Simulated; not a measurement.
# Computed properties of Na

Na:
```yaml
crystal:
  lattice:
    - [-2.02656, 2.02656, 2.02656]
    - [2.02656, -2.02656, 2.02656]
    - [2.02656, 2.02656, -2.02656]
  atoms:
    - { symbol: Na, position: [0.00000, 0.00000, 0.00000] }
```

Space group Im-3m (No. 229), bcc (W type); conventional cell a = 4.053 Å, b = 4.053 Å, c = 4.053 Å, α = 90.00°, β = 90.00°, γ = 90.00°.

Method: DFT-LDA with PAW potentials. Geometry: relaxed at this level of theory. Other levels are named where they apply.

**Cell and energy**

```json
{
 "volume_per_atom": "33.29 Å³",
 "density": "1.15 g/cm³"
}
```

**Electronic structure**

```json
{
 "electronic_character": "metallic (no gap)",
 "Density of states at the Fermi level": "0.44 states/eV per atom (mean over ±0.08 eV)"
}
```

**Mechanics**

```json
{
  "Bulk modulus (Birch–Murnaghan fit)": "91 kbar",
  "Pressure derivative B′": "3.7",
  "Elastic constants (relaxed ions, GPa)": "C11 = 10.2, C12 = 8.6, C44 = 7.0",
  "mechanical_stability": "stable (all eigenvalues of C positive)",
  "hill_bulk_and_shear_moduli": "9.1 and 3.1 GPa",
  "Young's modulus": "8.4 GPa",
  "Poisson's ratio": "0.35",
  "debye_temperature_from_the_elastic_constants": "171 K"
}
```

**Phonons**

```json
{
 "dynamical_stability_on_the_path": "stable (no imaginary branch)",
 "zero_point_energy": "16.9 meV/atom",
 "Vibrational entropy at 300 K": "47.9 J/(K·mol of atoms)"
}
```

Measured values beside these (the calculation is for a static lattice, so differences also hold thermal and zero-point effects unless the basis says static lattice):

| quantity | measured | LDA | basis and source |
|---|---|---|---|
| a (Å) | 4.214 | 4.053 | static lattice; 0 K; static lattice: zero-point anharmonic expansion removed; as given in Daniel Mejia-Rodriguez, S. B. Trickey, Physical review. B. (2018), arXiv:1807.09216 |
| B₀ (GPa) | 7.9 | 9.1 | static lattice; 0 K; 0 K value with the zero-point phonon effect removed; as given in Daniel Mejia-Rodriguez, S. B. Trickey, Physical review. B. (2018), arXiv:1807.09216 |
| C11 (GPa) | 8.2 | 10.2 | temperature not stated; as given in arXiv:1601.06701 |
| C12 (GPa) | 6.7 | 8.6 | temperature not stated; as given in arXiv:1601.06701 |
| C44 (GPa) | 5.5 | 7.0 | temperature not stated; as given in arXiv:1601.06701 |

The LDA relaxation kept the symmetry of its start. As this level gives no gap, shear constants depend on the k-mesh and smearing (Fermi–Dirac, 0.1 eV here). As this level gives no gap, phonon frequencies hold no LO–TO term and depend on the k-mesh and smearing (Fermi–Dirac, 0.1 eV here).

Potentials: the earlier of the program's two PAW sets. The files were generated under PBE; for other functionals the program regenerates the frozen cores, and for LDA and PBEsol the local potential too.
